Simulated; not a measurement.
# AlFH₃P: a spread of methods and bases, part 2 of 2

Gaussian basis; the settings change from run to run. The steps go on from the part before.

### Step 7. LC-wPBE/cc-pVTZ-DK

Options: coordinates scaled by 0.96.

File in.yaml:

```yaml
crystal:
  periodic: [false, false, false]
  atoms:
    - {symbol: F, position_ang: [-1.476917, -1.242525, 0.901122]}
    - {symbol: Al, position_ang: [-0.460267, -0.758945, -0.214954]}
    - {symbol: P, position_ang: [1.197308, 0.572442, 0.427443]}
    - {symbol: H, position_ang: [-0.651703, -1.311856, -1.611896]}
    - {symbol: H, position_ang: [1.080724, 1.325859, -0.705446]}
    - {symbol: H, position_ang: [0.351176, 1.353584, 1.159475]}
basis:
  gaussian: {orbitals: cc-pVTZ-DK}
hamiltonian: {xc: {name: LC-wPBE}}
```

The run is started by

```sh
> dft run in.yaml --threads 2 --pin off --events-out ev --progress --plain --max-ram 4352MiB
```

The log of the run:

```text
Functional definition: LC-wPBE
  name "LC-wPBE"
  cite "Vydrov & Scuseria, J. Chem. Phys. 125, 234109 (2006) doi:10.1063/1.2409292"
  cite "Heyd & Scuseria, J. Chem. Phys. 120, 7274 (2004) doi:10.1063/1.1668634"
  cite "Ernzerhof & Perdew, J. Chem. Phys. 109, 3313 (1998) doi:10.1063/1.476928"
  cite "Perdew, Burke & Ernzerhof, Phys. Rev. Lett. 77, 3865 (1996) doi:10.1103/PhysRevLett.77.3865"
  parent pbe
  parameter omega = 0.4/bohr
  exchange = pbe_x_sr(omega) + exact_x_lr(omega)
  correlation = pbe_c
866 factors; their error is unknown
281 factors; integrals over basis functions are off by at most 3.2e-5 eV
mean field evaluation 1: about -18682.7471 eV, gradient 3.9e1 eV
mean field evaluation 2: about -18682.3886 eV, gradient 4.9e1 eV
mean field evaluation 4: about -18685.2277 eV, gradient 8.3e-1 eV
mean field evaluation 8: about -18685.2075 eV, gradient 1.6e-1 eV
mean field evaluation 16: about -18685.2075 eV, gradient 3.7e-5 eV
mean field -18685.20754570 eV, -686.6687120160 hartree, gradient 3.7e-5 eV, S^2 0.000000; 0 other end points of the search recorded, 0 dependent functions left out
reference -18685.20754571 eV, -686.6687120162 hartree; 20, 20 occupied and 120, 120 virtual orbitals, 866 factors
Total energy: -18685.20754571 eV, -686.6687120162 hartree
Relativity: scalar
```

Run time: 1.4 s. Hardware: 2 threads of Intel Xeon at 2.60GHz, shared host.

### Step 8. B3LYP5/def2-mTZVPP

This run has unrestricted orbitals.

File in.yaml:

```yaml
crystal:
  periodic: [false, false, false]
  atoms:
    - {symbol: F, position_ang: [-1.538455, -1.294297, 0.938669]}
    - {symbol: Al, position_ang: [-0.479445, -0.790567, -0.223911]}
    - {symbol: P, position_ang: [1.247196, 0.596294, 0.445253]}
    - {symbol: H, position_ang: [-0.678858, -1.366517, -1.679058]}
    - {symbol: H, position_ang: [1.125754, 1.381103, -0.734839]}
    - {symbol: H, position_ang: [0.365808, 1.409984, 1.207786]}
basis:
  gaussian: {orbitals: def2-mTZVPP}
magnetization: {spin_polarized: true, initial_magnetization: 0}
hamiltonian: {xc: {name: B3LYP5}}
```

The command is unchanged.

The log of the run:

```text
Functional definition: B3LYP5
  name "B3LYP5"
  cite "Stephens, Devlin, Chabalowski & Frisch, J. Phys. Chem. 98, 11623 (1994) doi:10.1021/j100096a001"
  cite "Becke, Phys. Rev. A 38, 3098 (1988) doi:10.1103/PhysRevA.38.3098"
  cite "Lee, Yang & Parr, Phys. Rev. B 37, 785 (1988) doi:10.1103/PhysRevB.37.785"
  cite "Vosko, Wilk & Nusair, Can. J. Phys. 58, 1200 (1980) doi:10.1139/p80-159"
  parameter a0 = 0.2
  parameter ax = 0.72
  parameter ac = 0.81
  exchange = (1 - a0 - ax)*slater_x + ax*b88_x + a0*exact_x
  correlation = (1 - ac)*vwn5_c + ac*lyp_c
801 factors; integrals over basis functions are off by at most 1.4e-3 eV
mean field evaluation 1: about -18649.1596 eV, gradient 3.0e1 eV
mean field evaluation 2: about -18642.4342 eV, gradient 5.8e1 eV
mean field evaluation 4: about -18652.0108 eV, gradient 1.5e0 eV
mean field evaluation 8: about -18652.0641 eV, gradient 1.0e-1 eV
mean field evaluation 16: about -18652.0642 eV, gradient 3.6e-5 eV
mean field -18652.06415550 eV, -685.4507148914 hartree, gradient 3.6e-5 eV, S^2 0.000000; 0 other end points of the search recorded, 0 dependent functions left out
reference -18652.06439342 eV, -685.4507236348 hartree; 20, 20 occupied and 68, 68 virtual orbitals, 801 factors
Total energy: -18652.06439342 eV, -685.4507236348 hartree
```

It took 1.6 s on 2 threads of Intel Xeon at 2.60GHz, shared host.

⟨S²⟩ 0.000.

### Step 9. B3LYP/6-31G*

Options: coordinates scaled by 0.92, density fitting with cc-pVTZ-jkfit, a grid of angular degree 11.

File in.yaml:

```yaml
crystal:
  periodic: [false, false, false]
  atoms:
    - {symbol: F, position_ang: [-1.415379, -1.190753, 0.863576]}
    - {symbol: Al, position_ang: [-0.441090, -0.727322, -0.205998]}
    - {symbol: P, position_ang: [1.147421, 0.548591, 0.409633]}
    - {symbol: H, position_ang: [-0.624549, -1.257195, -1.544734]}
    - {symbol: H, position_ang: [1.035693, 1.270615, -0.676052]}
    - {symbol: H, position_ang: [0.336543, 1.297185, 1.111163]}
basis:
  gaussian: {orbitals: "6-31G*", fitting: {mean_field: cc-pVTZ-jkfit}, final_grid: {core_spheres: 5, valence_spheres: 4, degree: 11}}
hamiltonian: {xc: {name: B3LYP}}
output: {forces: true}
```

The command is unchanged.

The log of the run:

```text
Functional definition: B3LYP
  name "B3LYP"
  cite "Stephens, Devlin, Chabalowski & Frisch, J. Phys. Chem. 98, 11623 (1994) doi:10.1021/j100096a001"
  cite "Becke, Phys. Rev. A 38, 3098 (1988) doi:10.1103/PhysRevA.38.3098"
  cite "Lee, Yang & Parr, Phys. Rev. B 37, 785 (1988) doi:10.1103/PhysRevB.37.785"
  cite "Vosko, Wilk & Nusair, Can. J. Phys. 58, 1200 (1980) doi:10.1139/p80-159"
  parameter a0 = 0.2
  parameter ax = 0.72
  parameter ac = 0.81
  exchange = (1 - a0 - ax)*slater_x + ax*b88_x + a0*exact_x
  correlation = (1 - ac)*vwn_rpa_c + ac*lyp_c
411 factors; integrals over basis functions are off by at most 1.3e-1 eV
mean field evaluation 1: about -18649.7351 eV, gradient 3.8e1 eV
mean field evaluation 2: about -18646.7251 eV, gradient 6.1e1 eV
mean field evaluation 4: about -18652.3274 eV, gradient 1.1e0 eV
mean field evaluation 8: about -18652.3529 eV, gradient 3.1e-2 eV
mean field -18652.35286645 eV, -685.4613248230 hartree, gradient 4.1e-5 eV, S^2 0.000000; 0 other end points of the search recorded, 0 dependent functions left out
the calculation of the forces begins
reference -18652.35311100 eV, -685.4613338102 hartree; 20, 20 occupied and 39, 39 virtual orbitals, 411 factors
Total energy: -18652.35311100 eV, -685.4613338102 hartree
Atom 0 at    -1.415379    -1.190753     0.863576 Å, force    -4.112739    -1.946678     4.443002 eV/Å
Atom 1 at    -0.441090    -0.727322    -0.205998 Å, force     2.174972     0.836082    -2.956490 eV/Å
Atom 2 at     1.147421     0.548591     0.409633 Å, force     4.180961    -1.725347     1.592037 eV/Å
Atom 3 at    -0.624549    -1.257195    -1.544734 Å, force    -0.306911    -0.881454    -2.293618 eV/Å
Atom 4 at     1.035693     1.270615    -0.676052 Å, force    -0.039112     1.824764    -2.724976 eV/Å
Atom 5 at     0.336543     1.297185     1.111163 Å, force    -1.897170     1.892632     1.940045 eV/Å
Dipole moment:    -0.040884     0.173365    -0.175442 e Å
```

Wall time 0.35 s (2 threads of Intel Xeon at 2.60GHz, shared host).

Largest force 6.360 eV/Å, dipole 1.20 D.

### Step 10. wB97X-V/def2-SVPD

Set apart from the defaults: unrestricted orbitals.

File in.yaml:

```yaml
crystal:
  periodic: [false, false, false]
  atoms:
    - {symbol: F, position_ang: [-1.538455, -1.294297, 0.938669]}
    - {symbol: Al, position_ang: [-0.479445, -0.790567, -0.223911]}
    - {symbol: P, position_ang: [1.247196, 0.596294, 0.445253]}
    - {symbol: H, position_ang: [-0.678858, -1.366517, -1.679058]}
    - {symbol: H, position_ang: [1.125754, 1.381103, -0.734839]}
    - {symbol: H, position_ang: [0.365808, 1.409984, 1.207786]}
basis:
  gaussian: {orbitals: def2-SVPD}
magnetization: {spin_polarized: true, initial_magnetization: 0}
hamiltonian: {xc: {name: wB97X-V}}
output: {forces: true}
```

Launched as before.

The log of the run:

```text
Functional definition: wB97X-V
  name "wB97X-V"
  cite "Mardirossian & Head-Gordon, Phys. Chem. Chem. Phys. 16, 9904 (2014) doi:10.1039/C3CP54374A"
  cite "Becke, J. Chem. Phys. 107, 8554 (1997) doi:10.1063/1.475007"
  cite "Vydrov & Van Voorhis, J. Chem. Phys. 133, 244103 (2010) doi:10.1063/1.3521275"
  parameter omega = 0.3/bohr
  parameter cx = 0.167
  parameter cx1 = 0.603
  parameter cx2 = 1.194
  parameter css0 = 0.556
  parameter css1 = -0.257
  parameter cos0 = 1.219
  parameter cos1 = -1.850
  parameter b = 6.0
  parameter c = 0.01
  exchange = spin_sum(e_x_unif_sr(omega)*poly(b97_u_x, 1 - cx, cx1, cx2)) + cx*exact_x_sr(omega) + exact_x_lr(omega)
  correlation = spin_sum(e_c_pw_same_spin*poly(b97_u_same, css0, css1))
      + integral(e_c_pw_opposite_spin*poly(b97_u_opposite, cos0, cos1)) + vv10(b, c)
889 factors; integrals over basis functions are off by at most 8.2e-4 eV
351 factors; integrals over basis functions are off by at most 1.8e-5 eV
mean field evaluation 1: about -18640.8074 eV, gradient 2.5e1 eV
mean field evaluation 2: about -18640.2730 eV, gradient 3.2e1 eV
mean field evaluation 4: about -18643.1537 eV, gradient 4.6e-1 eV
mean field evaluation 8: about -18643.1682 eV, gradient 2.1e-2 eV
mean field evaluation 16: about -18643.1682 eV, gradient 2.8e-5 eV
mean field -18643.16817924 eV, -685.1237937939 hartree, gradient 2.8e-5 eV, S^2 0.000000; 0 other end points of the search recorded, 0 dependent functions left out
the calculation of the forces begins
reference -18643.16817687 eV, -685.1237937068 hartree; 20, 20 occupied and 75, 75 virtual orbitals, 889 factors
Total energy: -18643.16817687 eV, -685.1237937068 hartree
Atom 0 at    -1.538455    -1.294297     0.938669 Å, force    -0.661202    -0.293579     0.725988 eV/Å
Atom 1 at    -0.479445    -0.790567    -0.223911 Å, force     0.683492     0.216704    -0.727990 eV/Å
Atom 2 at     1.247196     0.596294     0.445253 Å, force    -0.028499    -0.109252    -0.004594 eV/Å
Atom 3 at    -0.678858    -1.366517    -1.679058 Å, force    -0.004671     0.022765     0.007260 eV/Å
Atom 4 at     1.125754     1.381103    -0.734839 Å, force     0.046079     0.082959    -0.100191 eV/Å
Atom 5 at     0.365808     1.409984     1.207786 Å, force    -0.035198     0.080403     0.099527 eV/Å
Dipole moment:     0.091406     0.174721    -0.235273 e Å
```

It took 6.5 s on 2 threads of Intel Xeon at 2.60GHz, shared host; peak memory 0.38 GiB.

Largest force 1.025 eV/Å, dipole 1.47 D, ⟨S²⟩ 0.000.

### Step 11. All runs side by side

| level | charge | multiplicity | geometry | functions | energy (eV) | time |
| --- | --- | --- | --- | --- | --- | --- |
| revPBE/6-31G | 0 | 1 | relaxed | 41 | -18646.458 | 0.6 s |
| B97M-V/cc-pVDZ | 0 | 1 | relaxed | 65 | -18648.580 | 1.4 s |
| rPW86-PBE/cc-pVTZ-DK | 0 | 1 | relaxed | 140 | -18713.113 | 3.1 s |
| SPW92/def2-mTZVP | 0 | 1 | shaken, point charge | 72 | -18570.103 | 1.7 s |
| revPBE0/cc-pVTZ | 0 | 1 | relaxed, point charge | 140 | -18651.364 | 1.6 s |
| LC-wPBE/cc-pVTZ-DK | 0 | 1 | scaled | 140 | -18685.208 | 1.4 s |
| B3LYP5/def2-mTZVPP | 0 | 1 | relaxed | 88 | -18652.064 | 1.6 s |
| B3LYP/6-31G* | 0 | 1 | scaled | 59 | -18652.353 | 0.35 s |
| wB97X-V/def2-SVPD | 0 | 1 | relaxed | 95 | -18643.168 | 6.5 s |

### Step 12. Outcome

What follows sums up all 2 parts.

| quantity | value |
| --- | --- |
| runs | 9 |
| quickest | B3LYP/6-31G*, 0.35 s |
| slowest | wB97X-V/def2-SVPD, 6.5 s |
| spread of total energies, same state and geometry | 69.9 eV |
| dipole, same state and geometry | 1.28 to 1.80 D |

**Reading.** wB97X-V/def2-SVPD took 19 times as long as B3LYP/6-31G*. The jobs differ in tasks and options as well as level. Total energies at one charge and spin differ by 70 eV between levels, so only differences within one level mean anything. Some of these runs are scalar-relativistic and others not, which shifts the totals of all-electron atoms past neon by eV; core potentials, where a basis has them, take the core out of the total altogether. At the PBE0-D4/def2-TZVP geometry and in the same state, runs without warnings or point charges leave forces up to 2.54 eV/Å (revPBE/6-31G), against 6.4 eV/Å where the atoms were moved. At that geometry and state the dipole changes by 41 % between the lowest and highest value.
